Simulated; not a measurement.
# MgNaH (singlet): SPW92, PBE, r2SCAN, B97M-V over a scan of the scale of all distances, cc-pVTZ

How well do these functionals follow the top wave-function level for MgNaH (singlet) over a scan of the scale of all distances?

The runs use an electronic-structure code, Gaussian basis; cc-pVTZ, all electrons in the functionals.

To be run: SPW92, PBE, r2SCAN, B97M-V, at 0.877; 1.000; 1.119; 1.282; 1.483; 1.736; 2.013; 2.436 (not every functional at every point).

29 further runs of the same task are left out: 16 for a known fault of the program, 12 that didn't finish, 1 set aside as unsound or not needed.

## (1) The geometry

The geometry derives from a PBE0/def2-TZVP stationary point (not a proven minimum). All distances are scaled together.

3 atoms, charge 0, spin multiplicity 1.

Atoms are counted from 1 here; the program's logs count them from 0.

Bond lengths: Na1–Mg2 3.016 Å, Mg2–H3 1.747 Å. Angles: Na1–Mg2–H3 180.0°.

No dispersion term is added; B97M-V holds VV10 nonlocal correlation.

The geometry shown and the zero of energy belong to the point 1.000. The yardstick, FCI, and other wave-function levels (R restricted, U unrestricted, valence and pair active spaces) come from earlier runs.

## (2) SPW92, 0.877

File in.yaml:

```yaml
crystal:
  periodic: [false, false, false]
  atoms:
    - {symbol: Na, position_ang: [0.000000, 0.000000, 2.274236]}
    - {symbol: Mg, position_ang: [0.000000, 0.000000, -0.370883]}
    - {symbol: H, position_ang: [0.000000, 0.000000, -1.903353]}
basis:
  gaussian: {orbitals: cc-pVTZ}
magnetization: {spin_polarized: true, initial_magnetization: 0}
hamiltonian: {xc: {name: SPW92}}
```

Run with:

```console
$ dft run in.yaml --threads 1 --pin off --events-out ev --progress --plain --max-ram 2393MiB
```

The log of the run:

```text
Functional definition: SPW92
  name "SPW92"
  cite "Dirac, Proc. Camb. Phil. Soc. 26, 376 (1930) doi:10.1017/S0305004100016108"
  cite "Slater, Phys. Rev. 81, 385 (1951) doi:10.1103/PhysRev.81.385"
  cite "Perdew & Wang, Phys. Rev. B 45, 13244 (1992) doi:10.1103/PhysRevB.45.13244"
  exchange = slater_x
  correlation = pw_c
598 factors; their error is unknown
mean field evaluation 1: about -9825.6483 eV, gradient 1.1e1 eV
mean field evaluation 2: about -9822.6892 eV, gradient 1.5e1 eV
mean field evaluation 4: about -9826.9223 eV, gradient 1.2e0 eV
mean field evaluation 8: about -9826.9139 eV, gradient 1.4e-2 eV
mean field -9826.91395185 eV, -361.1324268090 hartree, gradient 4.9e-6 eV, S^2 0.000000; 0 other end points of the search recorded, 0 dependent functions left out
reference -9826.91400244 eV, -361.1324286680 hartree; 12, 12 occupied and 70, 70 virtual orbitals, 598 factors
Total energy: -9826.91400244 eV, -361.1324286680 hartree
```

It took 1.3 s on 1 thread of Arm Neoverse V2, shared host.

From the report: ⟨S²⟩ of the determinant 0.000 (pure singlet: 0.00).

## (3) SPW92, 1.000

File in.yaml:

```yaml
crystal:
  periodic: [false, false, false]
  atoms:
    - {symbol: Na, position_ang: [0.000000, 0.000000, 2.593200]}
    - {symbol: Mg, position_ang: [0.000000, 0.000000, -0.422900]}
    - {symbol: H, position_ang: [0.000000, 0.000000, -2.170300]}
basis:
  gaussian: {orbitals: cc-pVTZ}
hamiltonian: {xc: {name: SPW92}}
```

Same command.

The log of the run, shortened:

```text
Functional definition: SPW92
  name "SPW92"
  cite "Dirac, Proc. Camb. Phil. Soc. 26, 376 (1930) doi:10.1017/S0305004100016108"
  cite "Slater, Phys. Rev. 81, 385 (1951) doi:10.1103/PhysRev.81.385"
  cite "Perdew & Wang, Phys. Rev. B 45, 13244 (1992) doi:10.1103/PhysRevB.45.13244"
[...]
598 factors; their error is unknown
[...]
mean field -9827.27049960 eV, -361.1455296971 hartree, gradient 1.6e-5 eV, S^2 0.000000; 0 other end points of the search recorded, 0 dependent functions left out
reference -9827.27055056 eV, -361.1455315699 hartree; 12, 12 occupied and 70, 70 virtual orbitals, 598 factors
Total energy: -9827.27055056 eV, -361.1455315699 hartree
```

It took 0.81 s on 1 thread of Arm Neoverse V2, shared host.

## (4) SPW92, 1.119

File in.yaml:

```yaml
crystal:
  periodic: [false, false, false]
  atoms:
    - {symbol: Na, position_ang: [0.000000, 0.000000, -2.901791]}
    - {symbol: Mg, position_ang: [0.000000, 0.000000, 0.473225]}
    - {symbol: H, position_ang: [0.000000, 0.000000, 2.428566]}
basis:
  gaussian: {orbitals: cc-pVTZ}
magnetization: {spin_polarized: true, initial_magnetization: 0}
hamiltonian: {xc: {name: SPW92}}
```

Same command.

The log of the run, shortened:

```text
Functional definition: SPW92
  name "SPW92"
  cite "Dirac, Proc. Camb. Phil. Soc. 26, 376 (1930) doi:10.1017/S0305004100016108"
  cite "Slater, Phys. Rev. 81, 385 (1951) doi:10.1103/PhysRev.81.385"
  cite "Perdew & Wang, Phys. Rev. B 45, 13244 (1992) doi:10.1103/PhysRevB.45.13244"
[...]
598 factors; their error is unknown
[...]
mean field -9827.02608407 eV, -361.1365475922 hartree, gradient 4.8e-5 eV, S^2 0.000000; 1 other end points of the search recorded, 0 dependent functions left out
reference -9827.02613468 eV, -361.1365494519 hartree; 12, 12 occupied and 70, 70 virtual orbitals, 598 factors
Total energy: -9827.02613468 eV, -361.1365494519 hartree
```

Wall time 1.4 s (1 thread of Arm Neoverse V2, shared host).

From the report: ⟨S²⟩ of the determinant 0.000 (pure singlet: 0.00).

From 1.000: +5.6 kcal/mol.

## (5) SPW92, 1.282

File in.yaml:

```yaml
crystal:
  periodic: [false, false, false]
  atoms:
    - {symbol: Na, position_ang: [0.000000, 0.000000, 3.324482]}
    - {symbol: Mg, position_ang: [0.000000, 0.000000, -0.542158]}
    - {symbol: H, position_ang: [0.000000, 0.000000, -2.782325]}
basis:
  gaussian: {orbitals: cc-pVTZ}
magnetization: {spin_polarized: true, initial_magnetization: 0}
hamiltonian: {xc: {name: SPW92}}
```

The command is unchanged.

The log of the run, shortened:

```text
Functional definition: SPW92
  name "SPW92"
  cite "Dirac, Proc. Camb. Phil. Soc. 26, 376 (1930) doi:10.1017/S0305004100016108"
  cite "Slater, Phys. Rev. 81, 385 (1951) doi:10.1103/PhysRev.81.385"
  cite "Perdew & Wang, Phys. Rev. B 45, 13244 (1992) doi:10.1103/PhysRevB.45.13244"
[...]
598 factors; their error is unknown
[...]
mean field -9826.35387857 eV, -361.1118444955 hartree, gradient 4.6e-6 eV, S^2 0.000000; 3 other end points of the search recorded, 0 dependent functions left out
reference -9826.35392891 eV, -361.1118463456 hartree; 12, 12 occupied and 70, 70 virtual orbitals, 598 factors
Total energy: -9826.35392891 eV, -361.1118463456 hartree
```

Run time: 2.9 s. Hardware: 1 thread of Arm Neoverse V2, shared host.

From the report: ⟨S²⟩ of the determinant 0.000 (pure singlet: 0.00).

From 1.000: +21.1 kcal/mol.

## (6) SPW92, 1.483

File in.yaml:

```yaml
crystal:
  periodic: [false, false, false]
  atoms:
    - {symbol: Na, position_ang: [0.000000, 0.000000, 3.845716]}
    - {symbol: Mg, position_ang: [0.000000, 0.000000, -0.627161]}
    - {symbol: H, position_ang: [0.000000, 0.000000, -3.218555]}
basis:
  gaussian: {orbitals: cc-pVTZ}
magnetization: {spin_polarized: true, initial_magnetization: 0}
hamiltonian: {xc: {name: SPW92}}
```

Launched as before.

The log of the run, shortened:

```text
Functional definition: SPW92
  name "SPW92"
  cite "Dirac, Proc. Camb. Phil. Soc. 26, 376 (1930) doi:10.1017/S0305004100016108"
  cite "Slater, Phys. Rev. 81, 385 (1951) doi:10.1103/PhysRev.81.385"
  cite "Perdew & Wang, Phys. Rev. B 45, 13244 (1992) doi:10.1103/PhysRevB.45.13244"
[...]
598 factors; their error is unknown
[...]
mean field -9825.49689771 eV, -361.0803510299 hartree, gradient 1.5e-5 eV, S^2 0.255214; 7 other end points of the search recorded, 0 dependent functions left out
reference -9825.49694776 eV, -361.0803528690 hartree; 12, 12 occupied and 70, 70 virtual orbitals, 598 factors
Total energy: -9825.49694776 eV, -361.0803528690 hartree
```

Wall time 6.5 s (1 thread of Arm Neoverse V2, shared host).

From the report: ⟨S²⟩ of the determinant 0.255 (pure singlet: 0.00).

From 1.000: +40.9 kcal/mol.

## (7) SPW92, 1.736

File in.yaml:

```yaml
crystal:
  periodic: [false, false, false]
  atoms:
    - {symbol: Na, position_ang: [0.000000, 0.000000, 4.501795]}
    - {symbol: Mg, position_ang: [0.000000, 0.000000, -0.734154]}
    - {symbol: H, position_ang: [0.000000, 0.000000, -3.767641]}
basis:
  gaussian: {orbitals: cc-pVTZ}
magnetization: {spin_polarized: true, initial_magnetization: 0}
hamiltonian: {xc: {name: SPW92}}
```

Launched as before.

The log of the run, shortened:

```text
Functional definition: SPW92
  name "SPW92"
  cite "Dirac, Proc. Camb. Phil. Soc. 26, 376 (1930) doi:10.1017/S0305004100016108"
  cite "Slater, Phys. Rev. 81, 385 (1951) doi:10.1103/PhysRev.81.385"
  cite "Perdew & Wang, Phys. Rev. B 45, 13244 (1992) doi:10.1103/PhysRevB.45.13244"
[...]
598 factors; their error is unknown
[...]
mean field -9824.85433397 eV, -361.0567372478 hartree, gradient 1.6e-5 eV, S^2 0.740370; 6 other end points of the search recorded, 0 dependent functions left out
reference -9824.85438455 eV, -361.0567391067 hartree; 12, 12 occupied and 70, 70 virtual orbitals, 598 factors
Total energy: -9824.85438455 eV, -361.0567391067 hartree
```

Wall time 5.5 s (1 thread of Arm Neoverse V2, shared host).

From the report: ⟨S²⟩ of the determinant 0.740 (pure singlet: 0.00). The determinant is far from a pure spin state, so its energy mixes those of several spin states (harmless only where they are near-degenerate, as at dissociation).

From 1.000: +55.7 kcal/mol.

## (8) SPW92, 2.013

File in.yaml:

```yaml
crystal:
  periodic: [false, false, false]
  atoms:
    - {symbol: Na, position_ang: [0.000000, 0.000000, 5.220112]}
    - {symbol: Mg, position_ang: [0.000000, 0.000000, -0.851298]}
    - {symbol: H, position_ang: [0.000000, 0.000000, -4.368814]}
basis:
  gaussian: {orbitals: cc-pVTZ}
magnetization: {spin_polarized: true, initial_magnetization: 0}
hamiltonian: {xc: {name: SPW92}}
```

Launched as before.

The log of the run, shortened:

```text
Functional definition: SPW92
  name "SPW92"
  cite "Dirac, Proc. Camb. Phil. Soc. 26, 376 (1930) doi:10.1017/S0305004100016108"
  cite "Slater, Phys. Rev. 81, 385 (1951) doi:10.1103/PhysRev.81.385"
  cite "Perdew & Wang, Phys. Rev. B 45, 13244 (1992) doi:10.1103/PhysRevB.45.13244"
[...]
598 factors; their error is unknown
[...]
mean field -9824.54054079 eV, -361.0452055612 hartree, gradient 2.4e-5 eV, S^2 0.864864; 5 other end points of the search recorded, 0 dependent functions left out
reference -9824.54059282 eV, -361.0452074735 hartree; 12, 12 occupied and 70, 70 virtual orbitals, 598 factors
Total energy: -9824.54059282 eV, -361.0452074735 hartree
```

It took 3.9 s on 1 thread of Arm Neoverse V2, shared host.

From the report: ⟨S²⟩ of the determinant 0.865 (pure singlet: 0.00). The determinant is far from a pure spin state, so its energy mixes those of several spin states (harmless only where they are near-degenerate, as at dissociation).

From 1.000: +63.0 kcal/mol.

## (9) SPW92, 2.436

File in.yaml:

```yaml
crystal:
  periodic: [false, false, false]
  atoms:
    - {symbol: Na, position_ang: [0.000000, 0.000000, 6.317035]}
    - {symbol: Mg, position_ang: [0.000000, 0.000000, -1.030184]}
    - {symbol: H, position_ang: [0.000000, 0.000000, -5.286851]}
basis:
  gaussian: {orbitals: cc-pVTZ}
magnetization: {spin_polarized: true, initial_magnetization: 0}
hamiltonian: {xc: {name: SPW92}}
```

The command is unchanged.

The log of the run, shortened:

```text
Functional definition: SPW92
  name "SPW92"
  cite "Dirac, Proc. Camb. Phil. Soc. 26, 376 (1930) doi:10.1017/S0305004100016108"
  cite "Slater, Phys. Rev. 81, 385 (1951) doi:10.1103/PhysRev.81.385"
  cite "Perdew & Wang, Phys. Rev. B 45, 13244 (1992) doi:10.1103/PhysRevB.45.13244"
[...]
598 factors; their error is unknown
[...]
mean field -9824.37251695 eV, -361.0390307989 hartree, gradient 1.4e-5 eV, S^2 0.906576; 3 other end points of the search recorded, 0 dependent functions left out
reference -9824.37257089 eV, -361.0390327812 hartree; 12, 12 occupied and 70, 70 virtual orbitals, 598 factors
Total energy: -9824.37257089 eV, -361.0390327812 hartree
```

It took 3 s on 1 thread of Arm Neoverse V2, shared host.

From the report: ⟨S²⟩ of the determinant 0.907 (pure singlet: 0.00). The determinant is far from a pure spin state, so its energy mixes those of several spin states (harmless only where they are near-degenerate, as at dissociation).

From 1.000: +66.8 kcal/mol.

## (10) PBE, 0.877

File in.yaml:

```yaml
crystal:
  periodic: [false, false, false]
  atoms:
    - {symbol: Na, position_ang: [0.000000, 0.000000, 2.274236]}
    - {symbol: Mg, position_ang: [0.000000, 0.000000, -0.370883]}
    - {symbol: H, position_ang: [0.000000, 0.000000, -1.903353]}
basis:
  gaussian: {orbitals: cc-pVTZ}
magnetization: {spin_polarized: true, initial_magnetization: 0}
hamiltonian: {xc: {name: PBE}}
output: {orbitals: {seedname: orbitals}}
```

The command is unchanged.

The log of the run, shortened:

```text
Functional definition: PBE
  name "PBE"
  cite "Perdew, Burke & Ernzerhof, Phys. Rev. Lett. 77, 3865 (1996) doi:10.1103/PhysRevLett.77.3865"
  parent pbe
[...]
598 factors; their error is unknown
[...]
mean field -9869.44133036 eV, -362.6952791433 hartree, gradient 1.6e-5 eV, S^2 0.000000; 2 other end points of the search recorded, 0 dependent functions left out
reference -9869.44138231 eV, -362.6952810523 hartree; 12, 12 occupied and 70, 70 virtual orbitals, 598 factors
Total energy: -9869.44138231 eV, -362.6952810523 hartree
```

Run time: 3.3 s. Hardware: 1 thread of Arm Neoverse V2, shared host.

From the report: ⟨S²⟩ of the determinant 0.000 (pure singlet: 0.00).

## (11) PBE, 1.000

File in.yaml:

```yaml
crystal:
  periodic: [false, false, false]
  atoms:
    - {symbol: Na, position_ang: [0.000000, 0.000000, 2.593200]}
    - {symbol: Mg, position_ang: [0.000000, 0.000000, -0.422900]}
    - {symbol: H, position_ang: [0.000000, 0.000000, -2.170300]}
basis:
  gaussian: {orbitals: cc-pVTZ}
hamiltonian: {xc: {name: PBE}}
output: {orbitals: {seedname: orbitals}}
```

The command is unchanged.

The log of the run, shortened:

```text
Functional definition: PBE
  name "PBE"
  cite "Perdew, Burke & Ernzerhof, Phys. Rev. Lett. 77, 3865 (1996) doi:10.1103/PhysRevLett.77.3865"
  parent pbe
[...]
598 factors; their error is unknown
[...]
mean field -9869.86653753 eV, -362.7109052184 hartree, gradient 2.3e-5 eV, S^2 0.000000; 0 other end points of the search recorded, 0 dependent functions left out
reference -9869.86659025 eV, -362.7109071560 hartree; 12, 12 occupied and 70, 70 virtual orbitals, 598 factors
Total energy: -9869.86659025 eV, -362.7109071560 hartree
```

It took 1.6 s on 1 thread of Arm Neoverse V2, shared host.

## (12) PBE, 1.119

File in.yaml:

```yaml
crystal:
  periodic: [false, false, false]
  atoms:
    - {symbol: Na, position_ang: [0.000000, 0.000000, -2.901791]}
    - {symbol: Mg, position_ang: [0.000000, 0.000000, 0.473225]}
    - {symbol: H, position_ang: [0.000000, 0.000000, 2.428566]}
basis:
  gaussian: {orbitals: cc-pVTZ}
magnetization: {spin_polarized: true, initial_magnetization: 0}
hamiltonian: {xc: {name: PBE}}
output: {orbitals: {seedname: orbitals}}
```

Launched as before.

The log of the run, shortened:

```text
Functional definition: PBE
  name "PBE"
  cite "Perdew, Burke & Ernzerhof, Phys. Rev. Lett. 77, 3865 (1996) doi:10.1103/PhysRevLett.77.3865"
  parent pbe
[...]
598 factors; their error is unknown
[...]
mean field -9869.66266904 eV, -362.7034131894 hartree, gradient 2.6e-5 eV, S^2 0.000000; 3 other end points of the search recorded, 0 dependent functions left out
reference -9869.66272174 eV, -362.7034151262 hartree; 12, 12 occupied and 70, 70 virtual orbitals, 598 factors
Total energy: -9869.66272174 eV, -362.7034151262 hartree
```

It took 4.7 s on 1 thread of Arm Neoverse V2, shared host.

From the report: ⟨S²⟩ of the determinant 0.000 (pure singlet: 0.00).

From 1.000: +4.7 kcal/mol.

## (13) PBE, 1.282

File in.yaml:

```yaml
crystal:
  periodic: [false, false, false]
  atoms:
    - {symbol: Na, position_ang: [0.000000, 0.000000, 3.324482]}
    - {symbol: Mg, position_ang: [0.000000, 0.000000, -0.542158]}
    - {symbol: H, position_ang: [0.000000, 0.000000, -2.782325]}
basis:
  gaussian: {orbitals: cc-pVTZ}
magnetization: {spin_polarized: true, initial_magnetization: 0}
hamiltonian: {xc: {name: PBE}}
output: {orbitals: {seedname: orbitals}}
```

Launched as before.

The log of the run, shortened:

```text
Functional definition: PBE
  name "PBE"
  cite "Perdew, Burke & Ernzerhof, Phys. Rev. Lett. 77, 3865 (1996) doi:10.1103/PhysRevLett.77.3865"
  parent pbe
[...]
598 factors; their error is unknown
[...]
mean field -9869.02095265 eV, -362.6798305473 hartree, gradient 1.0e-5 eV, S^2 0.000000; 4 other end points of the search recorded, 0 dependent functions left out
reference -9869.02100532 eV, -362.6798324828 hartree; 12, 12 occupied and 70, 70 virtual orbitals, 598 factors
Total energy: -9869.02100532 eV, -362.6798324828 hartree
```

It took 7 s on 1 thread of Arm Neoverse V2, shared host.

From the report: ⟨S²⟩ of the determinant 0.000 (pure singlet: 0.00).

From 1.000: +19.5 kcal/mol.

## (14) PBE, 1.483

File in.yaml:

```yaml
crystal:
  periodic: [false, false, false]
  atoms:
    - {symbol: Na, position_ang: [0.000000, 0.000000, 3.845716]}
    - {symbol: Mg, position_ang: [0.000000, 0.000000, -0.627161]}
    - {symbol: H, position_ang: [0.000000, 0.000000, -3.218555]}
basis:
  gaussian: {orbitals: cc-pVTZ}
magnetization: {spin_polarized: true, initial_magnetization: 0}
hamiltonian: {xc: {name: PBE}}
output: {orbitals: {seedname: orbitals}}
```

Launched as before.

The log of the run, shortened:

```text
Functional definition: PBE
  name "PBE"
  cite "Perdew, Burke & Ernzerhof, Phys. Rev. Lett. 77, 3865 (1996) doi:10.1103/PhysRevLett.77.3865"
  parent pbe
[...]
598 factors; their error is unknown
[...]
mean field -9868.19680088 eV, -362.6495435282 hartree, gradient 2.5e-5 eV, S^2 0.360288; 6 other end points of the search recorded, 0 dependent functions left out
reference -9868.19685687 eV, -362.6495455861 hartree; 12, 12 occupied and 70, 70 virtual orbitals, 598 factors
Total energy: -9868.19685687 eV, -362.6495455861 hartree
```

Run time: 11 s. Hardware: 1 thread of Arm Neoverse V2, shared host.

From the report: ⟨S²⟩ of the determinant 0.360 (pure singlet: 0.00).

From 1.000: +38.5 kcal/mol.

## (15) PBE, 1.736

File in.yaml:

```yaml
crystal:
  periodic: [false, false, false]
  atoms:
    - {symbol: Na, position_ang: [0.000000, 0.000000, 4.501795]}
    - {symbol: Mg, position_ang: [0.000000, 0.000000, -0.734154]}
    - {symbol: H, position_ang: [0.000000, 0.000000, -3.767641]}
basis:
  gaussian: {orbitals: cc-pVTZ}
magnetization: {spin_polarized: true, initial_magnetization: 0}
hamiltonian: {xc: {name: PBE}}
output: {orbitals: {seedname: orbitals}}
```

Launched as before.

The log of the run, shortened:

```text
Functional definition: PBE
  name "PBE"
  cite "Perdew, Burke & Ernzerhof, Phys. Rev. Lett. 77, 3865 (1996) doi:10.1103/PhysRevLett.77.3865"
  parent pbe
[...]
598 factors; their error is unknown
[...]
mean field -9867.59299336 eV, -362.6273540113 hartree, gradient 2.1e-5 eV, S^2 0.786375; 6 other end points of the search recorded, 0 dependent functions left out
reference -9867.59305115 eV, -362.6273561349 hartree; 12, 12 occupied and 70, 70 virtual orbitals, 598 factors
Total energy: -9867.59305115 eV, -362.6273561349 hartree
```

Wall time 13 s (1 thread of Arm Neoverse V2, shared host).

From the report: ⟨S²⟩ of the determinant 0.786 (pure singlet: 0.00). The determinant is far from a pure spin state, so its energy mixes those of several spin states (harmless only where they are near-degenerate, as at dissociation).

From 1.000: +52.4 kcal/mol.

## (16) PBE, 2.013

File in.yaml:

```yaml
crystal:
  periodic: [false, false, false]
  atoms:
    - {symbol: Na, position_ang: [0.000000, 0.000000, 5.220112]}
    - {symbol: Mg, position_ang: [0.000000, 0.000000, -0.851298]}
    - {symbol: H, position_ang: [0.000000, 0.000000, -4.368814]}
basis:
  gaussian: {orbitals: cc-pVTZ}
magnetization: {spin_polarized: true, initial_magnetization: 0}
hamiltonian: {xc: {name: PBE}}
output: {orbitals: {seedname: orbitals}}
```

The command is unchanged.

The log of the run, shortened:

```text
Functional definition: PBE
  name "PBE"
  cite "Perdew, Burke & Ernzerhof, Phys. Rev. Lett. 77, 3865 (1996) doi:10.1103/PhysRevLett.77.3865"
  parent pbe
[...]
598 factors; their error is unknown
[...]
mean field -9867.32197997 eV, -362.6173944528 hartree, gradient 2.3e-5 eV, S^2 0.917958; 7 other end points of the search recorded, 0 dependent functions left out
reference -9867.32203855 eV, -362.6173966055 hartree; 12, 12 occupied and 70, 70 virtual orbitals, 598 factors
Total energy: -9867.32203855 eV, -362.6173966055 hartree
```

Run time: 11 s. Hardware: 1 thread of Arm Neoverse V2, shared host.

From the report: ⟨S²⟩ of the determinant 0.918 (pure singlet: 0.00). The determinant is far from a pure spin state, so its energy mixes those of several spin states (harmless only where they are near-degenerate, as at dissociation).

From 1.000: +58.7 kcal/mol.

## (17) PBE, 2.436

File in.yaml:

```yaml
crystal:
  periodic: [false, false, false]
  atoms:
    - {symbol: Na, position_ang: [0.000000, 0.000000, 6.317035]}
    - {symbol: Mg, position_ang: [0.000000, 0.000000, -1.030184]}
    - {symbol: H, position_ang: [0.000000, 0.000000, -5.286851]}
basis:
  gaussian: {orbitals: cc-pVTZ}
magnetization: {spin_polarized: true, initial_magnetization: 0}
hamiltonian: {xc: {name: PBE}}
output: {orbitals: {seedname: orbitals}}
```

Launched as before.

The log of the run, shortened:

```text
Functional definition: PBE
  name "PBE"
  cite "Perdew, Burke & Ernzerhof, Phys. Rev. Lett. 77, 3865 (1996) doi:10.1103/PhysRevLett.77.3865"
  parent pbe
[...]
598 factors; their error is unknown
[...]
mean field -9867.25347874 eV, -362.6148770790 hartree, gradient 3.0e-5 eV, S^2 1.000229; 2 other end points of the search recorded, 0 dependent functions left out
reference -9867.25353937 eV, -362.6148793073 hartree; 12, 12 occupied and 70, 70 virtual orbitals, 598 factors
Total energy: -9867.25353937 eV, -362.6148793073 hartree
```

It took 6 s on 1 thread of Arm Neoverse V2, shared host.

From the report: ⟨S²⟩ of the determinant 1.000 (pure singlet: 0.00). The determinant is far from a pure spin state, so its energy mixes those of several spin states (harmless only where they are near-degenerate, as at dissociation).

From 1.000: +60.3 kcal/mol.

[end of part 1 of 3]
